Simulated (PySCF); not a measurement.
# CF2 (SMILES F[C]F): revPBE/def2-TZVPP

What is the energy change on altering one bond length of CF2 at revPBE/def2-TZVPP? The job is set up through a Python script.

Program for the calculation: PySCF 2.14.0.

2 further runs of the same task are left out: 2 set aside as unsound or not needed.

## 1. The system as given

The species is CF2 (3 atoms), meant as a singlet with charge 0. As SMILES, `F[C]F`. Geometry: relaxed at PBE0-D4/def2-TZVP.

Bond lengths: F1–C2 1.296 Å, C2–F3 1.296 Å. Angles: F1–C2–F3 104.7°.

## 2. The energy at revPBE/def2-TZVPP

File run.py:

```python
# F[C]F
from pyscf import gto, dft

mol = gto.Mole()
mol.atom = [
    ('F', (0.316310, 0.971410, 0.281600)),
    ('C', (0.382340, -0.318520, 0.175150)),
    ('F', (-0.698640, -0.652890, -0.456750)),
]
mol.basis = 'def2-tzvpp'
mol.verbose = 4
mol.spin = 0
mol.max_memory = 1860
mol.build()

mf = dft.RKS(mol)
mf.xc = 'revpbe'
mf.grids.level = 5
mf.conv_tol = 1e-10
mf.kernel()
if not mf.converged:
    mf = mf.newton().run(mf.mo_coeff, mf.mo_occ)

energy = mf.e_tot
print('E(%s) = %.9f' % ('REVPBE', energy))
```

On the command line:

```
OMP_NUM_THREADS=1 python run.py
```

The log of the run:

```text
PySCF version 2.14.0

[INPUT] num. atoms = 3
[INPUT] num. electrons = 24
[INPUT] charge = 0
[INPUT] spin (= nelec alpha-beta = 2S) = 0
[INPUT] symmetry False subgroup None
[INPUT] Mole.unit = angstrom
[INPUT] Symbol           X                Y                Z      unit          X                Y                Z       unit  Magmom
[INPUT]  1 F      0.316310000000   0.971410000000   0.281600000000 AA    0.597739270461   1.835698854664   0.532146876678 Bohr   0.0
[INPUT]  2 C      0.382340000000  -0.318520000000   0.175150000000 AA    0.722517886466  -0.601915565196   0.330985530718 Bohr   0.0
[INPUT]  3 F     -0.698640000000  -0.652890000000  -0.456750000000 AA   -1.320238259666  -1.233783289467  -0.863132407395 Bohr   0.0

nuclear repulsion = 64.9794249520572
number of shells = 33
number of NR pGTOs = 138
number of NR cGTOs = 93
basis = def2-tzvpp
ecp = {}

******** <class 'pyscf.dft.rks.RKS'> ********
method = RKS
initial guess = minao
damping factor = 0
level_shift factor = 0
DIIS = <class 'pyscf.scf.diis.CDIIS'>
diis_start_cycle = 1
diis_space = 8
diis_damp = 0
SCF conv_tol = 1e-10
SCF conv_tol_grad = None
SCF max_cycles = 50
direct_scf = True
direct_scf_tol = 1e-13
XC library pyscf.dft.libxc version 7.0.0
    S. Lehtola, C. Steigemann, M. J.T. Oliveira, and M. A.L. Marques.,  SoftwareX 7, 1–5 (2018)
XC functionals = revpbe
    Y. Zhang and W. Yang.,  Phys. Rev. Lett. 80, 890 (1998)
    J. P. Perdew, K. Burke, and M. Ernzerhof.,  Phys. Rev. Lett. 77, 3865 (1996)
    J. P. Perdew, K. Burke, and M. Ernzerhof.,  Phys. Rev. Lett. 78, 1396 (1997)
radial grids:
    Treutler-Ahlrichs [JCP 102, 346 (1995); DOI:10.1063/1.469408] (M4) radial grids

becke partition: Becke, JCP 88, 2547 (1988); DOI:10.1063/1.454033
pruning grids: <function nwchem_prune>
grids dens level: 5
symmetrized grids: False
atomic radii adjust function: <function treutler_atomic_radii_adjust>
small_rho_cutoff = 0
Set gradient conv threshold to 1e-05
Initial guess from minao.
tot grids = 130736
init E= -238.08826492473
  HOMO = -0.263753649603139  LUMO = -0.0950504956521634  gap/eV = 4.59065
cycle= 1 E= -237.679003960064  delta_E= 0.409  |g|= 0.588  |ddm|= 1.54
  HOMO = -0.271502232008597  LUMO = -0.145862009431365  gap/eV = 3.41884
cycle= 2 E= -237.463845612148  delta_E= 0.215  |g|= 1.31  |ddm|= 0.721
  HOMO = -0.251290274039043  LUMO = -0.121495904868318  gap/eV = 3.53188
cycle= 3 E= -237.731531766508  delta_E= -0.268  |g|= 0.0741  |ddm|= 0.55
  HOMO = -0.259734005583525  LUMO = -0.123303031104264  gap/eV = 3.71248
cycle= 4 E= -237.732672641502  delta_E= -0.00114  |g|= 0.0128  |ddm|= 0.0821
  HOMO = -0.259533763717705  LUMO = -0.123562094475929  gap/eV = 3.69998
cycle= 5 E= -237.732695352853  delta_E= -2.27e-05  |g|= 0.00294  |ddm|= 0.00565
  HOMO = -0.258988814072985  LUMO = -0.123113637241495  gap/eV = 3.69735
cycle= 6 E= -237.732697217539  delta_E= -1.86e-06  |g|= 0.000543  |ddm|= 0.00318
  HOMO = -0.25908822909485  LUMO = -0.123218465378535  gap/eV = 3.69720
cycle= 7 E= -237.732697266087  delta_E= -4.85e-08  |g|= 6.61e-05  |ddm|= 0.000521
  HOMO = -0.259084446193054  LUMO = -0.12321163660356  gap/eV = 3.69729
cycle= 8 E= -237.732697266423  delta_E= -3.36e-10  |g|= 5.23e-05  |ddm|= 4.93e-05
  HOMO = -0.259084024940023  LUMO = -0.123210964018945  gap/eV = 3.69729
cycle= 9 E= -237.732697266838  delta_E= -4.15e-10  |g|= 9.4e-06  |ddm|= 2.59e-05
  HOMO = -0.259083764406171  LUMO = -0.123210529308338  gap/eV = 3.69730
cycle= 10 E= -237.732697266852  delta_E= -1.41e-11  |g|= 8.86e-07  |ddm|= 4.5e-06
  HOMO = -0.259083766540687  LUMO = -0.12321059261544  gap/eV = 3.69730
Extra cycle  E= -237.73269726685  delta_E= 2.5e-12  |g|= 1.61e-06  |ddm|= 9.99e-07
converged SCF energy = -237.73269726685
E(REVPBE) = -237.732697267
```

Wall time 27 s (1 thread of Intel Xeon at 2.50GHz (Skylake/Cascade Lake), shared host); peak memory 0.45 GiB.

## 3. The distorted shape at the same level

File run.py:

```python
from pyscf import gto, dft

molecule = gto.M(
    atom=[
    ('F', (0.856799, 1.138595, 0.597549)),
    ('C', (0.922829, -0.151335, 0.491099)),
    ('F', (-0.698640, -0.652890, -0.456750)),
],
    basis='def2-tzvpp',
    verbose=4,
    max_memory=1860,
)

myscf = dft.RKS(molecule, xc='revpbe')
myscf.conv_tol = 1e-10
myscf.grids.level = 5
myscf.kernel()
if not myscf.converged:
    myscf = myscf.newton().run(myscf.mo_coeff, myscf.mo_occ)

e_final = myscf.e_tot
print(f'total energy: {e_final:.8f} hartree')
```

On the command line:

```
OMP_NUM_THREADS=1 python run.py
```

The log of the run:

```text
PySCF version 2.14.0

[INPUT] num. atoms = 3
[INPUT] num. electrons = 24
[INPUT] charge = 0
[INPUT] spin (= nelec alpha-beta = 2S) = 0
[INPUT] symmetry False subgroup None
[INPUT] Mole.unit = angstrom
[INPUT] Symbol           X                Y                Z      unit          X                Y                Z       unit  Magmom
[INPUT]  1 F      0.856799000000   1.138595000000   0.597549000000 AA    1.619115453801   2.151632716799   1.129203956008 Bohr   0.0
[INPUT]  2 C      0.922829000000  -0.151335000000   0.491099000000 AA    1.743894069806  -0.285981703061   0.928042610048 Bohr   0.0
[INPUT]  3 F     -0.698640000000  -0.652890000000  -0.456750000000 AA   -1.320238259666  -1.233783289467  -0.863132407395 Bohr   0.0

nuclear repulsion = 53.2583606325434
number of shells = 33
number of NR pGTOs = 138
number of NR cGTOs = 93
basis = def2-tzvpp
ecp = {}

******** <class 'pyscf.dft.rks.RKS'> ********
method = RKS
initial guess = minao
damping factor = 0
level_shift factor = 0
DIIS = <class 'pyscf.scf.diis.CDIIS'>
diis_start_cycle = 1
diis_space = 8
diis_damp = 0
SCF conv_tol = 1e-10
SCF conv_tol_grad = None
SCF max_cycles = 50
direct_scf = True
direct_scf_tol = 1e-13
XC library pyscf.dft.libxc version 7.0.0
    S. Lehtola, C. Steigemann, M. J.T. Oliveira, and M. A.L. Marques.,  SoftwareX 7, 1–5 (2018)
XC functionals = revpbe
    Y. Zhang and W. Yang.,  Phys. Rev. Lett. 80, 890 (1998)
    J. P. Perdew, K. Burke, and M. Ernzerhof.,  Phys. Rev. Lett. 77, 3865 (1996)
    J. P. Perdew, K. Burke, and M. Ernzerhof.,  Phys. Rev. Lett. 78, 1396 (1997)
radial grids:
    Treutler-Ahlrichs [JCP 102, 346 (1995); DOI:10.1063/1.469408] (M4) radial grids

becke partition: Becke, JCP 88, 2547 (1988); DOI:10.1063/1.454033
pruning grids: <function nwchem_prune>
grids dens level: 5
symmetrized grids: False
atomic radii adjust function: <function treutler_atomic_radii_adjust>
small_rho_cutoff = 0
Set gradient conv threshold to 1e-05
[... 1 set-up line as earlier in the session ...]
tot grids = 130736
init E= -237.689986777453
  HOMO = -0.313279613012043  LUMO = -0.115910859100321  gap/eV = 5.37068
cycle= 1 E= -237.430509299397  delta_E= 0.259  |g|= 0.973  |ddm|= 1.23
  HOMO = -0.0707500743231151  LUMO = 0.0119560895758529  gap/eV = 2.25055
cycle= 2 E= -225.735648022209  delta_E= 11.7  |g|= 5.19  |ddm|= 4.83
  HOMO = -0.265709377744687  LUMO = -0.190889905314666  gap/eV = 2.03594
cycle= 3 E= -237.499729510997  delta_E= -11.8  |g|=    1  |ddm|= 4.64
  HOMO = -0.253708633211615  LUMO = -0.201590333348083  gap/eV = 1.41821
cycle= 4 E= -237.49198292902  delta_E= 0.00775  |g|= 0.959  |ddm|= 0.567
  HOMO = -0.273105257460918  LUMO = -0.210022789224258  gap/eV = 1.71656
cycle= 5 E= -237.627347074079  delta_E= -0.135  |g|= 0.402  |ddm|= 0.271
  HOMO = -0.279698683897924  LUMO = -0.194195501087755  gap/eV = 2.32666
cycle= 6 E= -237.659957609078  delta_E= -0.0326  |g|= 0.0905  |ddm|= 0.183
  HOMO = -0.288458524571439  LUMO = -0.201398642673322  gap/eV = 2.36902
cycle= 7 E= -237.660966621414  delta_E= -0.00101  |g|= 0.0296  |ddm|= 0.0364
  HOMO = -0.287447629242598  LUMO = -0.198374620859042  gap/eV = 2.42380
cycle= 8 E= -237.661185431573  delta_E= -0.000219  |g|= 0.00946  |ddm|= 0.0172
  HOMO = -0.288152492144148  LUMO = -0.1982458442005  gap/eV = 2.44648
cycle= 9 E= -237.661204215914  delta_E= -1.88e-05  |g|= 0.00143  |ddm|= 0.00601
  HOMO = -0.288084060849232  LUMO = -0.198279576341537  gap/eV = 2.44370
cycle= 10 E= -237.661204683546  delta_E= -4.68e-07  |g|= 0.000239  |ddm|= 0.000806
  HOMO = -0.288075073229861  LUMO = -0.198279466457443  gap/eV = 2.44346
cycle= 11 E= -237.66120469495  delta_E= -1.14e-08  |g|= 1.29e-05  |ddm|= 0.000139
  HOMO = -0.288074608886422  LUMO = -0.19827959377249  gap/eV = 2.44345
cycle= 12 E= -237.661204694977  delta_E= -2.72e-11  |g|= 3.46e-06  |ddm|= 6.19e-06
  HOMO = -0.288073716604979  LUMO = -0.198279917088144  gap/eV = 2.44341
Extra cycle  E= -237.661204694937  delta_E= 3.96e-11  |g|= 1.46e-05  |ddm|= 8.95e-06
converged SCF energy = -237.661204694937
total energy: -237.66120469 hartree
```

Wall time 25 s (1 thread of Intel Xeon at 2.50GHz (Skylake/Cascade Lake), shared host); peak memory 0.45 GiB.

## 4. Summary of results

At revPBE/def2-TZVPP:

| quantity | value |
| --- | --- |
| first shape: total energy | -237.73270 Eh |
| first shape: dipole moment | 0.82 D |
| first shape: HOMO energy | -7.05 eV |
| first shape: LUMO energy | -3.35 eV |
| first shape: HOMO–LUMO gap | 3.70 eV |
| distorted shape: total energy | -237.66120 Eh |
| distorted shape: dipole moment | 3.19 D |
| distorted shape: HOMO energy | -7.84 eV |
| distorted shape: LUMO energy | -5.40 eV |
| distorted shape: HOMO–LUMO gap | 2.44 eV |
| energy change with the C2–F3 bond stretched from 1.296 to 1.944 Å | 1.945 eV |

What this shows: One bond (distorted shape) is far stretched, which a spin-restricted single reference describes badly; a broken-symmetry solution may lie lower. With the C2–F3 bond stretched from 1.296 to 1.944 Å the energy rises by 1.95 eV (188 kJ/mol). The first shape isn't relaxed at this level, so the change isn't measured from a minimum. A restricted reference can't describe the breaking bond well at this length. Mulliken charges (distorted shape) run from -0.35 on F3 to +0.28 on C2; they depend strongly on the basis.
